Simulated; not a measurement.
In the unnamed program at the r²SCAN+D4 level (PAW), PbO in the tetragonal phase (P4/nmm; Pb on 2c, O on 2a) relaxes to a = 3.984 Å, c = 5.120 Å. O has 4 nearest neighbours from 2.32 Å (tetrahedral). Against the elements it lies at -1.24 eV/atom, with no fitted shifts.

The Kohn–Sham gap is 1.64 eV (indirect). The valence maximum lies on the M–Γ line, 91 % of the way from M and the conduction minimum at M. The screened hybrid HSE06 puts the gap at 2.01 eV. Gap from r²SCAN+D4 with spin–orbit coupling: 1.59 eV.

The bulk modulus is 19.3 GPa. The relaxed-ion elastic constants in GPa are C11 = 72.0, C12 = 70.9, C13 = 15.5, C33 = 19.7, C44 = 17.8, C66 = 62.8. Perturbation theory gives ε∞ = 6.02 (xx = yy), 5.54 (zz). Letting the ions move raises it to ε0 = 19.2 (xx = yy), 8.09 (zz). Born charges are Pb +2.87, O -2.87 e. Without the LO–TO term the highest mode at Γ lies at 417 cm^-1. Bader charges are Pb +1.23, O -1.23 e.

Measured, for comparison: gap (eV) 2.03 [optical gap; temperature not stated; as given in Jiangang He, Cesare Franchini, Journal of Physics Condensed Matter (2017), arXiv:1706.08159] against 1.64 (1.59 with spin–orbit coupling); HSE06 2.01; a (Å) 3.975 [room temperature; as given in P. Canepa, P. Ugliengo, M. Alfredsson, The Journal of Physical Chemistry C (2012), arXiv:1204.2842] against 3.984; c (Å) 5.023 [room temperature; as given in P. Canepa, P. Ugliengo, M. Alfredsson, The Journal of Physical Chemistry C (2012), arXiv:1204.2842] against 5.120. The calculation is for a static lattice.

Symmetry was held in the r²SCAN+D4 relaxation. The references are the lowest solids computed at this level, not always the standard phases (solids in place of the gases). Scalar-relativistic: spin–orbit coupling is off unless named, which matters more the heavier the elements.

Potentials: the later of the program's two PAW sets.
